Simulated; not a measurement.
# C₃H₆FNO: one molecule under many settings, part 2 of 2

Gaussian basis; the settings change from run to run. Earlier steps stand in the parts before.

### Step 7. HSE06/cc-pVTZ-DK

This run has density fitting with cc-pVTZ-jkfit, D4 dispersion, relativity set to scalar.

File in.yaml:

```yaml
crystal:
  periodic: [false, false, false]
  atoms:
    - {symbol: C, position_ang: [-1.674050, -0.340590, 1.126990]}
    - {symbol: N, position_ang: [-0.513439, 0.092804, 0.390874]}
    - {symbol: C, position_ang: [0.170171, -0.720822, -0.258364]}
    - {symbol: F, position_ang: [-0.063544, -2.029971, -0.356930]}
    - {symbol: O, position_ang: [1.248965, -0.448346, -0.968667]}
    - {symbol: C, position_ang: [1.641871, 0.918718, -0.970598]}
    - {symbol: H, position_ang: [-1.546901, -0.081159, 2.181036]}
    - {symbol: H, position_ang: [-1.877342, -1.412847, 1.053728]}
    - {symbol: H, position_ang: [-2.550072, 0.205590, 0.768179]}
    - {symbol: H, position_ang: [2.532536, 0.965838, -1.593111]}
    - {symbol: H, position_ang: [1.861048, 1.253155, 0.044390]}
    - {symbol: H, position_ang: [0.847758, 1.542432, -1.383426]}
basis:
  gaussian: {orbitals: cc-pVTZ-DK, fitting: {mean_field: cc-pVTZ-jkfit}}
hamiltonian: {xc: {name: HSE06}, dispersion: d4, pseudopotentials: {relativity: scalar}}
output: {forces: true}
```

Command:

```sh
dft run in.yaml --threads 4 --pin off --events-out ev --progress --plain --max-ram 10444MiB
```

Log, shortened:

```text
Functional definition: HSE06
  name "HSE06"
  cite "Heyd, Scuseria & Ernzerhof, J. Chem. Phys. 118, 8207 (2003) doi:10.1063/1.1564060"
  cite "Krukau, Vydrov, Izmaylov & Scuseria, J. Chem. Phys. 125, 224106 (2006) doi:10.1063/1.2404663"
  cite "Heyd & Scuseria, J. Chem. Phys. 120, 7274 (2004) doi:10.1063/1.1668634"
  cite "Ernzerhof & Perdew, J. Chem. Phys. 109, 3313 (1998) doi:10.1063/1.476928"
  cite "Perdew, Burke & Ernzerhof, Phys. Rev. Lett. 77, 3865 (1996) doi:10.1103/PhysRevLett.77.3865"
  parent pbe
[...]
  # The whole range is PBE's own exchange, as in plane waves. The composition of these papers is wPBEh.
[...]
654 factors; integrals over basis functions are off by at most 8.3e-1 eV
654 factors; integrals over basis functions are off by at most 1.8e-7 eV
[...]
Atom 2 at     0.170171    -0.720822    -0.258364 Å, force    -0.040647    -0.042818     0.019858 eV/Å
Atom 3 at    -0.063544    -2.029971    -0.356930 Å, force     0.008592     0.003320    -0.005529 eV/Å
Atom 4 at     1.248965    -0.448346    -0.968667 Å, force     0.044957    -0.019276    -0.035606 eV/Å
Atom 5 at     1.641871     0.918718    -0.970598 Å, force    -0.002508     0.021908     0.006511 eV/Å
Atom 6 at    -1.546901    -0.081159     2.181036 Å, force    -0.006488    -0.005045    -0.019109 eV/Å
Atom 7 at    -1.877342    -1.412847     1.053728 Å, force    -0.000510     0.016657     0.003761 eV/Å
Atom 8 at    -2.550072     0.205590     0.768179 Å, force     0.014479    -0.011051     0.010183 eV/Å
Atom 9 at     2.532536     0.965838    -1.593111 Å, force    -0.018032    -0.000313     0.012654 eV/Å
Atom 10 at     1.861048     1.253155     0.044390 Å, force    -0.006530    -0.002117    -0.019549 eV/Å
Atom 11 at     0.847758     1.542432    -1.383426 Å, force     0.015060    -0.008357     0.010964 eV/Å
Dipole moment:     0.043908     0.226333     0.014818 e Å
```

Run time: 2.1 s. Hardware: 4 threads of Intel Xeon 6975P-C, shared host; peak memory 0.75 GiB.

Largest force 0.069 eV/Å, dipole 1.11 D.

### Step 8. r2SCAN0/def2-SVP

Set apart from the defaults: atoms shaken by 0.15 Å.

File in.yaml:

```yaml
crystal:
  periodic: [false, false, false]
  atoms:
    - {symbol: C, position_ang: [-1.742600, -0.192147, 1.033769]}
    - {symbol: N, position_ang: [-0.346769, 0.107354, 0.279509]}
    - {symbol: C, position_ang: [0.075879, -0.795890, -0.572973]}
    - {symbol: F, position_ang: [-0.240697, -2.133653, -0.330757]}
    - {symbol: O, position_ang: [1.221838, -0.402327, -1.091745]}
    - {symbol: C, position_ang: [1.737156, 0.874993, -0.939808]}
    - {symbol: H, position_ang: [-1.338707, 0.096242, 1.906889]}
    - {symbol: H, position_ang: [-1.748048, -1.347582, 0.757880]}
    - {symbol: H, position_ang: [-2.722106, 0.106749, 0.809988]}
    - {symbol: H, position_ang: [2.647321, 0.932574, -1.512293]}
    - {symbol: H, position_ang: [1.774537, 1.147903, -0.011206]}
    - {symbol: H, position_ang: [0.802283, 1.548432, -1.313146]}
basis:
  gaussian: {orbitals: def2-SVP}
hamiltonian: {xc: {name: r2SCAN0}}
```

The command is unchanged.

Log, shortened:

```text
Functional definition: r2SCAN0
  name "r2SCAN0"
  cite "Bursch, Neugebauer, Ehlert & Grimme, J. Chem. Phys. 156, 134105 (2022) doi:10.1063/5.0086040"
  cite "Furness, Kaplan, Ning, Perdew & Sun, J. Phys. Chem. Lett. 11, 8208 (2020) doi:10.1021/acs.jpclett.0c02405"
  cite "Furness, Kaplan, Ning, Perdew & Sun, J. Phys. Chem. Lett. 11, 9248 (2020) doi:10.1021/acs.jpclett.0c03077"
  parent r2scan
[...]
1285 factors; their error is unknown
[...]
mean field -9445.17016103 eV, -347.1036012514 hartree, gradient 1.2e-5 eV, S^2 0.000000; 0 other end points of the search recorded, 0 dependent functions left out
reference -9445.17016803 eV, -347.1036015089 hartree; 24, 24 occupied and 90, 90 virtual orbitals, 1285 factors
Total energy: -9445.17016803 eV, -347.1036015089 hartree
```

It took 0.95 s on 4 threads of Intel Xeon 6975P-C, shared host.

### Step 9. r2SCAN0/def2-SVPD

Options: D3(BJ) dispersion, high accuracy.

File in.yaml:

```yaml
crystal:
  periodic: [false, false, false]
  atoms:
    - {symbol: C, position_ang: [-1.674050, -0.340590, 1.126990]}
    - {symbol: N, position_ang: [-0.513439, 0.092804, 0.390874]}
    - {symbol: C, position_ang: [0.170171, -0.720822, -0.258364]}
    - {symbol: F, position_ang: [-0.063544, -2.029971, -0.356930]}
    - {symbol: O, position_ang: [1.248965, -0.448346, -0.968667]}
    - {symbol: C, position_ang: [1.641871, 0.918718, -0.970598]}
    - {symbol: H, position_ang: [-1.546901, -0.081159, 2.181036]}
    - {symbol: H, position_ang: [-1.877342, -1.412847, 1.053728]}
    - {symbol: H, position_ang: [-2.550072, 0.205590, 0.768179]}
    - {symbol: H, position_ang: [2.532536, 0.965838, -1.593111]}
    - {symbol: H, position_ang: [1.861048, 1.253155, 0.044390]}
    - {symbol: H, position_ang: [0.847758, 1.542432, -1.383426]}
basis:
  gaussian: {orbitals: def2-SVPD}
hamiltonian: {xc: {name: r2SCAN0}, dispersion: d3bj}
accuracy: high
output: {forces: true}
```

The command is unchanged.

Log, shortened:

```text
Warning: the engine holds no damping parameters fitted to this dispersion correction and functional, so the run takes those fitted to r2scan0 beside the three-body term, which d3bj leaves out (hamiltonian.dispersion, under Limitations)
Functional definition: r2SCAN0
  name "r2SCAN0"
  cite "Bursch, Neugebauer, Ehlert & Grimme, J. Chem. Phys. 156, 134105 (2022) doi:10.1063/5.0086040"
  cite "Furness, Kaplan, Ning, Perdew & Sun, J. Phys. Chem. Lett. 11, 8208 (2020) doi:10.1021/acs.jpclett.0c02405"
  cite "Furness, Kaplan, Ning, Perdew & Sun, J. Phys. Chem. Lett. 11, 9248 (2020) doi:10.1021/acs.jpclett.0c03077"
  parent r2scan
[...]
3579 factors; integrals over basis functions are off by at most 3.5e-9 eV
[...]
mean field -9449.47800211 eV, -347.2619114915 hartree, gradient 2.9e-8 eV, S^2 0.000000; 0 other end points of the search recorded, 0 dependent functions left out
[...]
reference -9449.47800294 eV, -347.2619115220 hartree; 24, 24 occupied and 150, 150 virtual orbitals, 3579 factors
[...]
Atom 1 at    -0.513439     0.092804     0.390874 Å, force    -0.103443    -0.197355     0.034276 eV/Å
Atom 2 at     0.170171    -0.720822    -0.258364 Å, force     0.255628    -0.120483    -0.206138 eV/Å
Atom 3 at    -0.063544    -2.029971    -0.356930 Å, force    -0.027270     0.220621     0.063790 eV/Å
Atom 4 at     1.248965    -0.448346    -0.968667 Å, force    -0.212426     0.178568     0.187133 eV/Å
Atom 5 at     1.641871     0.918718    -0.970598 Å, force     0.039030    -0.178524    -0.063522 eV/Å
Atom 6 at    -1.546901    -0.081159     2.181036 Å, force     0.006475     0.019832     0.067744 eV/Å
Atom 7 at    -1.877342    -1.412847     1.053728 Å, force     0.014226    -0.073575    -0.025005 eV/Å
Atom 8 at    -2.550072     0.205590     0.768179 Å, force    -0.056222     0.037722    -0.020729 eV/Å
Atom 9 at     2.532536     0.965838    -1.593111 Å, force     0.051321     0.012020    -0.034071 eV/Å
Atom 10 at     1.861048     1.253155     0.044390 Å, force     0.000326    -0.011424     0.080924 eV/Å
Atom 11 at     0.847758     1.542432    -1.383426 Å, force    -0.076624     0.010477    -0.027431 eV/Å
Dipole moment:     0.029790     0.256458     0.030925 e Å
```

Run time: 7 s. Hardware: 4 threads of Intel Xeon 6975P-C, shared host; peak memory 1.1 GiB.

Largest force 0.350 eV/Å, dipole 1.25 D.

### Step 10. HSE06/def2-SVPD

Set apart from the defaults: D3(BJ) dispersion.

in.yaml: that of step 9 with these lines changed.

```diff
@@ -17,4 +17,2 @@
   gaussian: {orbitals: def2-SVPD}
-hamiltonian: {xc: {name: r2SCAN0}, dispersion: d3bj}
-accuracy: high
-output: {forces: true}
+hamiltonian: {xc: {name: HSE06}, dispersion: d3bj}
```

Launched as before.

Log, shortened:

```text
Functional definition: HSE06
  name "HSE06"
  cite "Heyd, Scuseria & Ernzerhof, J. Chem. Phys. 118, 8207 (2003) doi:10.1063/1.1564060"
  cite "Krukau, Vydrov, Izmaylov & Scuseria, J. Chem. Phys. 125, 224106 (2006) doi:10.1063/1.2404663"
  cite "Heyd & Scuseria, J. Chem. Phys. 120, 7274 (2004) doi:10.1063/1.1668634"
  cite "Ernzerhof & Perdew, J. Chem. Phys. 109, 3313 (1998) doi:10.1063/1.476928"
  cite "Perdew, Burke & Ernzerhof, Phys. Rev. Lett. 77, 3865 (1996) doi:10.1103/PhysRevLett.77.3865"
  parent pbe
[...]
  # The whole range is PBE's own exchange, as in plane waves. The composition of these papers is wPBEh.
[...]
1436 factors; their error is unknown
182 factors; integrals over basis functions are off by at most 4.4e-7 eV
[...]
mean field -9445.09163500 eV, -347.1007154733 hartree, gradient 6.4e-5 eV, S^2 0.000000; 0 other end points of the search recorded, 0 dependent functions left out
reference -9445.09167942 eV, -347.1007171058 hartree; 24, 24 occupied and 150, 150 virtual orbitals, 1436 factors
Total energy: -9445.21849521 eV, -347.1053774999 hartree
```

Wall time 1.1 s (4 threads of Intel Xeon 6975P-C, shared host).

### Step 11. All runs side by side

| level | charge | multiplicity | geometry | functions | energy (eV) | time |
| --- | --- | --- | --- | --- | --- | --- |
| r2SCAN50/ANO-RCC-VTZP | 0 | 1 | relaxed | 264 | -9465.017 | 4.1 s |
| revPBE0/6-31G* | 0 | 1 | relaxed | 102 | -9457.655 | 0.5 s |
| B2PLYP/cc-pVDZ | 0 | 3 | relaxed, point charge | 114 | -9447.908 | 8.5 s |
| r2SCAN0/cc-pVTZ-DK | 0 | 3 | scaled | 264 | -9457.778 | 19 s |
| B3LYP5/def2-SVPD | 0 | 1 | relaxed | 174 | -9456.385 | 3.8 s |
| HSE06/cc-pVTZ-DK | 0 | 1 | relaxed | 264 | -9460.929 | 2.1 s |
| r2SCAN0/def2-SVP | 0 | 1 | shaken | 114 | -9445.170 | 0.95 s |
| r2SCAN0/def2-SVPD | 0 | 1 | relaxed | 174 | -9449.544 | 7 s |
| HSE06/def2-SVPD | 0 | 1 | relaxed | 174 | -9445.218 | 1.1 s |

### Step 12. Results

What follows sums up all 2 parts.

| quantity | value |
| --- | --- |
| runs | 9 |
| quickest | revPBE0/6-31G*, 0.5 s |
| slowest | r2SCAN0/cc-pVTZ-DK, 19 s |
| spread of total energies, same state and geometry | 19.8 eV |
| dipole, same state and geometry | 1.11 to 1.25 D |

What this shows: r2SCAN0/cc-pVTZ-DK took 37 times as long as revPBE0/6-31G*. The jobs differ in tasks and options as well as level. The totals spread over 20 eV; they can't be compared across methods or bases. At the PBE0-D4/def2-TZVP geometry and in the same state, the sound runs without point charges leave forces up to 1.00 eV/Å (r2SCAN50/ANO-RCC-VTZP). At that geometry and state the dipole changes by 13 % between the lowest and highest value.
